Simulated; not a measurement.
# CHSi₂ (doublet): correlated methods under varied settings at a displaced geometry (v1)

What do other methods and options give for CHSi₂ (doublet) at this geometry, and how long do they take?

Method: the settings change from run to run; program: unnamed code, Gaussian basis.

21 further runs of the same task are left out: 7 that didn't finish, 14 set aside as unsound or not needed.

## Step 1: The system

The geometry is a PBE0/def2-TZVP stationary point (not a proven minimum) with its atoms shifted at random (size 0.040 Å).

4 atoms, charge 0, spin multiplicity 2.

Atoms are counted from 1 here; the program's logs count them from 0.

Bond lengths: C1–Si2 1.753 Å, C1–Si3 1.842 Å, C1–H4 1.107 Å, Si2–Si3 2.471 Å. Angles: Si2–C1–Si3 86.8°, Si2–C1–H4 137.9°, Si3–C1–H4 135.3°, C1–Si2–Si3 48.1°, C1–Si3–Si2 45.1°.

## Step 2: MRCISD+Q(relaxed)(3,7)/STO-3G

Contents of in.yaml:

```yaml
crystal:
  periodic: [false, false, false]
  atoms:
    - {symbol: C, position_ang: [-0.017983, -1.043988, 0.026701]}
    - {symbol: Si, position_ang: [-0.018816, 0.232137, 1.229255]}
    - {symbol: Si, position_ang: [0.029148, 0.291447, -1.240772]}
    - {symbol: H, position_ang: [-0.073629, -2.149015, 0.002737]}
basis:
  gaussian: {orbitals: STO-3G}
magnetization: {spin_polarized: false, initial_magnetization: 1}
correlation: {method: fic_mrcisd_q_relaxed, electrons: all, active_space: {window: {electrons: 3, orbitals: 7}}}
accuracy: high
scf: {lower_state_search: light}
```

Run with:

```
$ dft run in.yaml --threads 1 --pin off --events-out ev --progress --plain --max-ram 2393MiB
```

The program printed:

```text
Functional definition: HF
  name "HF"
  cite "Fock, Z. Phys. 61, 126 (1930) doi:10.1007/BF01340294"
  parent pbe
  exchange = exact_x
  correlation = 0
445 factors; integrals over basis functions are off by at most 3.1e-9 eV
mean field evaluation 1: about -16571.1855 eV, gradient 1.6e1 eV
mean field evaluation 2: about -16571.2212 eV, gradient 1.6e1 eV
mean field evaluation 4: about -16572.1698 eV, gradient 1.3e0 eV
mean field evaluation 8: about -16572.1846 eV, gradient 2.9e-3 eV
mean field evaluation 16: about -16571.3030 eV, gradient 2.4e0 eV
mean field -16572.18386246 eV, -609.0165239157 hartree, gradient 2.8e-8 eV, S^2 0.750000; 2 other end points of the search recorded, 0 dependent functions left out
reference -16572.18386246 eV, -609.0165239157 hartree; 18, 17 occupied and 6, 7 virtual orbitals, 445 factors
state -16573.54976039 eV, -609.0667197388 hartree
contracted CI cycle   1: correlation 0.00000000 eV, 0.0000000000 hartree, residual 1.30e1 eV
contracted CI cycle   2: correlation -3.06651085 eV, -0.1126921953 hartree, residual 3.39e0 eV
contracted CI cycle   3: correlation -3.35195645 eV, -0.1231821276 hartree, residual 1.31e0 eV
contracted CI cycle   4: correlation -3.39107269 eV, -0.1246196228 hartree, residual 5.43e-1 eV
contracted CI cycle   5: correlation -3.39809979 eV, -0.1248778640 hartree, residual 2.13e-1 eV
contracted CI cycle   6: correlation -3.39922933 eV, -0.1249193737 hartree, residual 7.85e-2 eV
contracted CI cycle   7: correlation -3.39938047 eV, -0.1249249281 hartree, residual 3.43e-2 eV
contracted CI cycle   8: correlation -3.39941301 eV, -0.1249261237 hartree, residual 1.68e-2 eV
contracted CI cycle   9: correlation -3.39942078 eV, -0.1249264095 hartree, residual 7.94e-3 eV
contracted CI cycle  10: correlation -3.39942258 eV, -0.1249264754 hartree, residual 4.25e-3 eV
contracted CI cycle  11: correlation -3.39942310 eV, -0.1249264947 hartree, residual 2.25e-3 eV
contracted CI cycle  12: correlation -3.39942324 eV, -0.1249264999 hartree, residual 1.07e-3 eV
contracted CI cycle  13: correlation -3.39942328 eV, -0.1249265011 hartree, residual 5.17e-4 eV
contracted CI cycle  14: correlation -3.39942328 eV, -0.1249265014 hartree, residual 2.12e-4 eV
contracted CI cycle  15: correlation -3.39942328 eV, -0.1249265014 hartree, residual 9.12e-5 eV
contracted CI cycle  16: correlation -3.39942328 eV, -0.1249265014 hartree, residual 3.72e-5 eV
contracted CI cycle  17: correlation -3.39942328 eV, -0.1249265014 hartree, residual 1.76e-5 eV
state -16573.54976039 eV, -609.0667197388 hartree; corrected -16577.27114439 eV, -609.2034780784 hartree
Total energy: -16577.27114439 eV, -609.2034780784 hartree
```

Wall time 8 s (1 thread of Intel Xeon at 2.50GHz, shared host).

From the report: 147 determinants; active occupations 1.86, 0.96, 0.09, 0.05, 0.04, 0.00, 0.00.

## Step 3: BCCD on ROHF/cc-pVDZ

in.yaml, as its differences from that of step 2:

```diff
@@ -8,6 +8,4 @@
 basis:
-  gaussian: {orbitals: STO-3G}
+  gaussian: {orbitals: cc-pVDZ}
 magnetization: {spin_polarized: false, initial_magnetization: 1}
-correlation: {method: fic_mrcisd_q_relaxed, electrons: all, active_space: {window: {electrons: 3, orbitals: 7}}}
-accuracy: high
-scf: {lower_state_search: light}
+correlation: {method: bccd, electrons: valence}
```

Same command.

The program printed:

```text
Functional definition: HF
  name "HF"
  cite "Fock, Z. Phys. 61, 126 (1930) doi:10.1007/BF01340294"
  parent pbe
  exchange = exact_x
  correlation = 0
547 factors; integrals over basis functions are off by at most 8.2e-4 eV
mean field evaluation 1: about -16765.3271 eV, gradient 2.9e1 eV
mean field evaluation 2: about -16765.3325 eV, gradient 2.9e1 eV
mean field evaluation 4: about -16767.8220 eV, gradient 2.7e0 eV
mean field evaluation 8: about -16767.8738 eV, gradient 2.3e-3 eV
mean field evaluation 16: about -16767.8665 eV, gradient 2.1e-1 eV
mean field evaluation 32: about -16766.0763 eV, gradient 2.6e-1 eV
mean field evaluation 64: about -16766.1348 eV, gradient 2.8e-3 eV
mean field evaluation 96: about -16764.3067 eV, gradient 1.1e0 eV
mean field evaluation 128: about -16766.1347 eV, gradient 7.3e-2 eV
mean field -16767.87382164 eV, -616.2079972723 hartree, gradient 3.8e-6 eV, S^2 0.750000; 5 other end points of the search recorded, 0 dependent functions left out
mean field evaluation 160: about -16767.9964 eV, gradient 7.2e-1 eV
determinant -16767.87382164 eV, -616.2079972723 hartree, with singles and doubles -16776.52554724 eV, -616.5259423237 hartree
determinant -16766.13482775 eV, -616.1440904255 hartree, with singles and doubles -16775.14077033 eV, -616.4750527108 hartree
determinant -16766.07550837 eV, -616.1419104786 hartree, with singles and doubles -16774.32146181 eV, -616.4449436781 hartree
determinant -16765.46932149 eV, -616.1196335215 hartree, with singles and doubles -16774.22857207 eV, -616.4415300430 hartree
11 core orbitals not correlated: weight in the atoms' cores, before any rotation towards them, 1.000 or more for the frozen orbitals, at most 0.000 for the correlated occupied ones
reference -16767.87382164 eV, -616.2079972723 hartree; 7, 6 occupied and 37, 38 virtual orbitals, 547 factors
second order -7.77812337 eV of doubles, -0.06517307 eV of singles
cycle   1  -8.63492005 eV  change    1.7e-2 eV  update   6.3e-3
cycle   2  -8.63929143 eV  change   -4.4e-3 eV  update   2.8e-3
cycle   3  -8.63653985 eV  change    2.8e-3 eV  update   1.9e-3
cycle   4  -8.63583392 eV  change    7.1e-4 eV  update   1.1e-3
cycle   5  -8.63647121 eV  change   -6.4e-4 eV  update   6.8e-4
cycle   6  -8.63659056 eV  change   -1.2e-4 eV  update   4.3e-4
cycle   7  -8.63651498 eV  change    7.6e-5 eV  update   2.6e-4
cycle   8  -8.63645176 eV  change    6.3e-5 eV  update   1.6e-4
cycle   9  -8.63647506 eV  change   -2.3e-5 eV  update   9.0e-5
cycle  10  -8.63647097 eV  change    4.1e-6 eV  update   3.8e-5
cycle  11  -8.63647752 eV  change   -6.5e-6 eV  update   1.4e-5
Total energy: -16776.51029916 eV, -616.5253819670 hartree
```

Run time: 18 s. Hardware: 1 thread of Intel Xeon at 2.50GHz, shared host.

From the report: correlation -8.6365 eV; largest double amplitude 0.09.

## Step 4: CCSD/cc-pVDZ

in.yaml, as its differences from that of step 3:

```diff
@@ -10,2 +10,5 @@
 magnetization: {spin_polarized: false, initial_magnetization: 1}
-correlation: {method: bccd, electrons: valence}
+hamiltonian: {xc: {name: B3LYP}}
+correlation: {method: ccsd, electrons: outside_noble_gas, diis_vectors: 1}
+scf: {lower_state_search: full}
+output: {forces: true}
```

Launched as before.

The program printed:

```text
Functional definition: B3LYP
  name "B3LYP"
  cite "Stephens, Devlin, Chabalowski & Frisch, J. Phys. Chem. 98, 11623 (1994) doi:10.1021/j100096a001"
  cite "Becke, Phys. Rev. A 38, 3098 (1988) doi:10.1103/PhysRevA.38.3098"
  cite "Lee, Yang & Parr, Phys. Rev. B 37, 785 (1988) doi:10.1103/PhysRevB.37.785"
  cite "Vosko, Wilk & Nusair, Can. J. Phys. 58, 1200 (1980) doi:10.1139/p80-159"
  parameter a0 = 0.2
  parameter ax = 0.72
  parameter ac = 0.81
  exchange = (1 - a0 - ax)*slater_x + ax*b88_x + a0*exact_x
  correlation = (1 - ac)*vwn_rpa_c + ac*lyp_c
547 factors; integrals over basis functions are off by at most 8.2e-4 eV
mean field evaluation 1: about -16796.0540 eV, gradient 6.2e1 eV
mean field evaluation 2: about -16796.1359 eV, gradient 6.1e1 eV
mean field evaluation 4: about -16804.5208 eV, gradient 2.1e1 eV
mean field evaluation 8: about -16806.2488 eV, gradient 9.9e-1 eV
mean field evaluation 16: about -16806.2606 eV, gradient 6.3e-4 eV
mean field evaluation 32: about -16783.6260 eV, gradient 1.3e1 eV
mean field evaluation 64: about -16741.2887 eV, gradient 1.4e2 eV
mean field evaluation 96: about -16806.2606 eV, gradient 2.6e-2 eV
mean field evaluation 128: about -16806.2606 eV, gradient 7.9e-6 eV
mean field evaluation 160: about -16806.2557 eV, gradient 9.9e-1 eV
mean field -16806.26058825 eV, -617.6186849256 hartree, gradient 4.1e-6 eV, S^2 0.750000; 7 other end points of the search recorded, 0 dependent functions left out
mean field evaluation 192: about -16767.7615 eV, gradient 1.6e0 eV
11 core orbitals not correlated: weight in the atoms' cores, before any rotation towards them, 1.000 or more for the frozen orbitals, at most 0.000 for the correlated occupied ones
reference -16767.44700706 eV, -616.1923121255 hartree; 7, 6 occupied and 37, 38 virtual orbitals, 547 factors
second order -8.20103712 eV of doubles, -0.32163799 eV of singles
cycle   1  -8.53041542 eV  change   -1.5e-2 eV  update   9.7e-2
cycle   2  -8.86489612 eV  change   -3.3e-1 eV  update   3.2e-2
cycle   3  -8.89753454 eV  change   -3.3e-2 eV  update   1.3e-2
cycle   4  -8.94073175 eV  change   -4.3e-2 eV  update   6.0e-3
cycle   5  -8.93871458 eV  change    2.0e-3 eV  update   2.6e-3
cycle   6  -8.94325740 eV  change   -4.5e-3 eV  update   1.4e-3
cycle   7  -8.94304265 eV  change    2.1e-4 eV  update   8.1e-4
cycle   8  -8.94416906 eV  change   -1.1e-3 eV  update   5.1e-4
cycle   9  -8.94400124 eV  change    1.7e-4 eV  update   2.7e-4
cycle  10  -8.94421736 eV  change   -2.2e-4 eV  update   1.6e-4
cycle  11  -8.94417194 eV  change    4.5e-5 eV  update   9.9e-5
cycle  12  -8.94423050 eV  change   -5.9e-5 eV  update   6.6e-5
cycle  13  -8.94421635 eV  change    1.4e-5 eV  update   3.9e-5
cycle  14  -8.94423523 eV  change   -1.9e-5 eV  update   2.5e-5
cycle  15  -8.94423041 eV  change    4.8e-6 eV  update   1.5e-5
cycle  16  -8.94423604 eV  change   -5.6e-6 eV  update   1.1e-5
cycle  17  -8.94423455 eV  change    1.5e-6 eV  update   7.2e-6
cycle  18  -8.94423703 eV  change   -2.5e-6 eV  update   5.2e-6
cycle  19  -8.94423618 eV  change    8.4e-7 eV  update   3.5e-6
cycle  20  -8.94423711 eV  change   -9.2e-7 eV  update   2.7e-6
cycle  21  -8.94423664 eV  change    4.6e-7 eV  update   2.1e-6
cycle  22  -8.94423728 eV  change   -6.4e-7 eV  update   1.7e-6
cycle  23  -8.94423684 eV  change    4.4e-7 eV  update   1.2e-6
cycle  24  -8.94423721 eV  change   -3.7e-7 eV  update   9.2e-7
cycle  25  -8.94423695 eV  change    2.6e-7 eV  update   7.2e-7
cycle  26  -8.94423726 eV  change   -3.1e-7 eV  update   5.6e-7
the calculation of the forces begins
Total energy: -16776.39124432 eV, -616.5210067822 hartree
Atom 0 at    -0.017983    -1.043988     0.026701 Å, force    -0.080322    -0.417161    -0.776151 eV/Å
Atom 1 at    -0.018816     0.232137     1.229255 Å, force     0.018433     0.604678     0.681363 eV/Å
Atom 2 at     0.029148     0.291447    -1.240772 Å, force     0.001948    -0.486899     0.234527 eV/Å
Atom 3 at    -0.073629    -2.149015     0.002737 Å, force     0.059940     0.299382    -0.139739 eV/Å
Dipole moment:    -0.011959    -0.157022    -0.009109 e Å
```

Wall time 37 s (1 thread of Intel Xeon at 2.50GHz, shared host).

From the report: correlation -8.9442 eV; T1 0.017; largest double amplitude 0.09. The orbitals are Kohn-Sham ones, so correlation energy and T1 don't compare with those on Hartree-Fock orbitals.

## Step 5: CISD/6-31++G**

Contents of in.yaml:

```yaml
crystal:
  periodic: [false, false, false]
  atoms:
    - {symbol: C, position_ang: [-0.017983, -1.043988, 0.026701]}
    - {symbol: Si, position_ang: [-0.018816, 0.232137, 1.229255]}
    - {symbol: Si, position_ang: [0.029148, 0.291447, -1.240772]}
    - {symbol: H, position_ang: [-0.073629, -2.149015, 0.002737]}
basis:
  gaussian: {orbitals: "6-31++G**"}
magnetization: {spin_polarized: false, initial_magnetization: 1}
correlation: {active_space: {ras: {orbitals: [6, 1, 53], electrons: 13, max_holes: 2, max_particles: 2}, fixed_orbitals: true}}
scf: {lower_state_search: off}
```

Launched as before.

The program printed:

```text
Functional definition: HF
  name "HF"
  cite "Fock, Z. Phys. 61, 126 (1930) doi:10.1007/BF01340294"
  parent pbe
  exchange = exact_x
  correlation = 0
these checks for a lower state are left out or cut short: stability, starts, cluster_reference, orbital_swaps, neighbouring_geometries, increment
605 factors; integrals over basis functions are off by at most 1.0e-3 eV
mean field evaluation 1: about -16762.8322 eV, gradient 3.8e1 eV
mean field evaluation 2: about -16762.8793 eV, gradient 3.8e1 eV
mean field evaluation 4: about -16766.8970 eV, gradient 3.2e0 eV
mean field evaluation 8: about -16766.9658 eV, gradient 2.3e-1 eV
mean field -16766.96698804 eV, -616.1746717521 hartree, gradient 2.5e-6 eV, S^2 0.750000; 0 other end points of the search recorded, 0 dependent functions left out
reference -16766.96698804 eV, -616.1746717521 hartree; 18, 17 occupied and 53, 54 virtual orbitals, 605 factors
state -16774.50327666 eV, -616.4516252507 hartree
Total energy: -16774.50327666 eV, -616.4516252507 hartree
Checks for a lower state left out: stability, starts, cluster_reference, orbital_swaps, neighbouring_geometries, increment
```

It took 54 s on 1 thread of Intel Xeon at 2.50GHz, shared host; peak memory 0.26 GiB.

From the report: 263,046 determinants.

## Step 6: BCCD(T) on ROHF/cc-pVDZ

in.yaml, as its differences from that of step 5:

```diff
@@ -8,5 +8,6 @@
 basis:
-  gaussian: {orbitals: "6-31++G**"}
+  gaussian: {orbitals: cc-pVDZ}
 magnetization: {spin_polarized: false, initial_magnetization: 1}
-correlation: {active_space: {ras: {orbitals: [6, 1, 53], electrons: 13, max_holes: 2, max_particles: 2}, fixed_orbitals: true}}
+hamiltonian: {pseudopotentials: {relativity: none}}
+correlation: {method: bccd_t, electrons: outside_noble_gas}
 scf: {lower_state_search: off}
```

The command is unchanged.

The program printed:

```text
Functional definition: HF
  name "HF"
  cite "Fock, Z. Phys. 61, 126 (1930) doi:10.1007/BF01340294"
  parent pbe
  exchange = exact_x
  correlation = 0
these checks for a lower state are left out or cut short: stability, starts, cluster_reference, orbital_swaps, neighbouring_geometries, increment
547 factors; integrals over basis functions are off by at most 8.2e-4 eV
mean field evaluation 1: about -16765.3271 eV, gradient 2.9e1 eV
mean field evaluation 2: about -16765.3325 eV, gradient 2.9e1 eV
mean field evaluation 4: about -16767.8220 eV, gradient 2.7e0 eV
mean field evaluation 8: about -16767.8738 eV, gradient 2.3e-3 eV
mean field -16767.87382164 eV, -616.2079972723 hartree, gradient 3.8e-6 eV, S^2 0.750000; 0 other end points of the search recorded, 0 dependent functions left out
11 core orbitals not correlated: weight in the atoms' cores, before any rotation towards them, 1.000 or more for the frozen orbitals, at most 0.000 for the correlated occupied ones
reference -16767.87382164 eV, -616.2079972723 hartree; 7, 6 occupied and 37, 38 virtual orbitals, 547 factors
second order -7.77812337 eV of doubles, -0.06517307 eV of singles
cycle   1  -8.26567198 eV  change   -4.2e-1 eV  update   9.6e-2
cycle   2  -8.59060883 eV  change   -3.2e-1 eV  update   3.3e-2
cycle   3  -8.64266355 eV  change   -5.2e-2 eV  update   1.5e-2
cycle   4  -8.63798308 eV  change    4.7e-3 eV  update   5.8e-3
cycle   5  -8.63814499 eV  change   -1.6e-4 eV  update   3.1e-3
cycle   6  -8.63677691 eV  change    1.4e-3 eV  update   1.9e-3
cycle   7  -8.63638387 eV  change    3.9e-4 eV  update   1.1e-3
cycle   8  -8.63642415 eV  change   -4.0e-5 eV  update   7.2e-4
cycle   9  -8.63651587 eV  change   -9.2e-5 eV  update   4.6e-4
cycle  10  -8.63642687 eV  change    8.9e-5 eV  update   2.6e-4
cycle  11  -8.63652809 eV  change   -1.0e-4 eV  update   1.7e-4
cycle  12  -8.63645937 eV  change    6.9e-5 eV  update   9.4e-5
cycle  13  -8.63649424 eV  change   -3.5e-5 eV  update   4.0e-5
cycle  14  -8.63647781 eV  change    1.6e-5 eV  update   1.6e-5
cycle  15  -8.63647223 eV  change    5.6e-6 eV  update   7.1e-6
perturbative correction -0.47122437 eV, -0.0173171761 hartree
Total energy: -16776.98151824 eV, -616.5426989489 hartree
Checks for a lower state left out: stability, starts, cluster_reference, orbital_swaps, neighbouring_geometries, increment
```

It took 7.5 s on 1 thread of Intel Xeon at 2.50GHz, shared host.

From the report: correlation -9.1077 eV; largest double amplitude 0.09.

## Step 7: CCSD/cc-pVDZ

Contents of in.yaml:

```yaml
crystal:
  periodic: [false, false, false]
  atoms:
    - {symbol: C, position_ang: [-0.017983, -1.043988, 0.026701]}
    - {symbol: Si, position_ang: [-0.018816, 0.232137, 1.229255]}
    - {symbol: Si, position_ang: [0.029148, 0.291447, -1.240772]}
    - {symbol: H, position_ang: [-0.073629, -2.149015, 0.002737]}
basis:
  gaussian: {orbitals: cc-pVDZ}
magnetization: {spin_polarized: true, initial_magnetization: 1}
hamiltonian: {xc: {name: PBE0}, pseudopotentials: {relativity: none}}
correlation: {method: ccsd, electrons: outside_noble_gas}
```

Same command.

The program printed:

```text
Functional definition: PBE0
  name "PBE0"
  cite "Adamo & Barone, J. Chem. Phys. 110, 6158 (1999) doi:10.1063/1.478522"
  cite "Perdew, Burke & Ernzerhof, Phys. Rev. Lett. 77, 3865 (1996) doi:10.1103/PhysRevLett.77.3865"
  parent pbe
  parameter a = 0.25
  parameter kappa = 0.804
  parameter beta = 0.06672455060314922
  exchange = (1 - a)*pbe_x(kappa = kappa, mu = beta*pi^2/3) + a*exact_x
  correlation = pbe_c(beta = beta)
547 factors; integrals over basis functions are off by at most 8.2e-4 eV
mean field evaluation 1: about -16788.9607 eV, gradient 4.0e1 eV
mean field evaluation 2: about -16789.0590 eV, gradient 4.0e1 eV
mean field evaluation 4: about -16796.9490 eV, gradient 7.4e0 eV
mean field evaluation 8: about -16797.4310 eV, gradient 3.0e-1 eV
mean field evaluation 16: about -16797.4325 eV, gradient 2.1e-3 eV
mean field evaluation 32: about -16786.5867 eV, gradient 1.3e1 eV
mean field -16797.43247614 eV, -617.2942577895 hartree, gradient 6.7e-6 eV, S^2 0.759948; 0 other end points of the search recorded, 0 dependent functions left out
11 core orbitals not correlated: weight in the atoms' cores, before any rotation towards them, 1.000 or more for the frozen orbitals, at most 0.000 for the correlated occupied ones
reference -16767.67098829 eV, -616.2005432839 hartree; 7, 6 occupied and 37, 38 virtual orbitals, 547 factors
second order -8.07856684 eV of doubles, -0.20079124 eV of singles
cycle   1  -8.35073046 eV  change   -7.7e-2 eV  update   9.6e-2
cycle   2  -8.67691020 eV  change   -3.3e-1 eV  update   3.2e-2
cycle   3  -8.75325709 eV  change   -7.6e-2 eV  update   1.3e-2
cycle   4  -8.75519744 eV  change   -1.9e-3 eV  update   4.0e-3
cycle   5  -8.75601303 eV  change   -8.2e-4 eV  update   1.8e-3
cycle   6  -8.75565507 eV  change    3.6e-4 eV  update   8.2e-4
cycle   7  -8.75576839 eV  change   -1.1e-4 eV  update   3.5e-4
cycle   8  -8.75582221 eV  change   -5.4e-5 eV  update   1.7e-4
cycle   9  -8.75579789 eV  change    2.4e-5 eV  update   9.4e-5
cycle  10  -8.75581215 eV  change   -1.4e-5 eV  update   5.5e-5
cycle  11  -8.75582249 eV  change   -1.0e-5 eV  update   3.6e-5
cycle  12  -8.75582348 eV  change   -9.9e-7 eV  update   2.2e-5
cycle  13  -8.75582718 eV  change   -3.7e-6 eV  update   1.5e-5
Total energy: -16776.42681546 eV, -616.5223139977 hartree
```

It took 13 s on 1 thread of Intel Xeon at 2.50GHz, shared host.

From the report: ⟨S²⟩ of the determinant 0.760 (pure doublet: 0.75); correlation -8.7558 eV; T1 0.009; largest double amplitude 0.09. The orbitals are Kohn-Sham ones, so correlation energy and T1 don't compare with those on Hartree-Fock orbitals.

## Step 8: HF/cc-pVDZ

Contents of in.yaml:

```yaml
crystal:
  periodic: [false, false, false]
  atoms:
    - {symbol: C, position_ang: [-0.017983, -1.043988, 0.026701]}
    - {symbol: Si, position_ang: [-0.018816, 0.232137, 1.229255]}
    - {symbol: Si, position_ang: [0.029148, 0.291447, -1.240772]}
    - {symbol: H, position_ang: [-0.073629, -2.149015, 0.002737]}
basis:
  gaussian: {orbitals: cc-pVDZ, fitting: {mean_field: def2-universal-jkfit}}
magnetization: {spin_polarized: false, initial_magnetization: 1}
hamiltonian: {xc: hf}
output: {orbitals: {seedname: orbitals}}
```

Launched as before.

The program printed:

```text
Functional definition: HF
  name "HF"
  cite "Fock, Z. Phys. 61, 126 (1930) doi:10.1007/BF01340294"
  parent pbe
  exchange = exact_x
  correlation = 0
349 factors; integrals over basis functions are off by at most 2.6e-1 eV
mean field evaluation 1: about -16765.3321 eV, gradient 2.9e1 eV
mean field evaluation 2: about -16766.4922 eV, gradient 2.1e1 eV
mean field evaluation 4: about -16767.8687 eV, gradient 4.5e-1 eV
mean field evaluation 8: about -16699.2749 eV, gradient 1.5e2 eV
mean field evaluation 16: about -16766.0692 eV, gradient 7.3e-1 eV
mean field -16767.87285233 eV, -616.2079616507 hartree, gradient 2.4e-5 eV, S^2 0.750000; 0 other end points of the search recorded, 0 dependent functions left out
reference -16767.87285233 eV, -616.2079616507 hartree; 18, 17 occupied and 37, 38 virtual orbitals, 349 factors
Total energy: -16767.87285233 eV, -616.2079616507 hartree
```

Wall time 1.9 s (1 thread of Intel Xeon at 2.50GHz, shared host).

(Continued in part 2 of 2.)
